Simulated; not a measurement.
For rock-salt ScN, PBE-D3(BJ) (PAW) gives:

* **lattice parameter a**: 4.471 Å
* **bulk modulus**: 210 GPa
* **cohesive energy**: 6.97 eV/atom

What does r²SCAN (plane waves, PAW) give for the same quantities?


- lattice constant a: 4.498 Å (rises by 0.6 %)
- bulk modulus: 213 GPa (goes up by 1.4 %)
- cohesive energy: 6.59 eV/atom (decreases by 0.38 eV/atom)

For comparison: lattice constant a 4.501 Å (measured, room temperature, not corrected to a static lattice, our sources range from 4.500 to 4.520; as tabulated in Ekuma et al. (2012), arXiv:1206.4277).

Changes are worked out from the printed values.

Unless a cell is named, each level is at its own relaxed cell (PBE-D3(BJ) 11.17, r²SCAN 11.38 Å³/atom).

The program's density-functional and Hartree–Fock values are scalar-relativistic unless marked +SOC, with PAW data made under PBE.
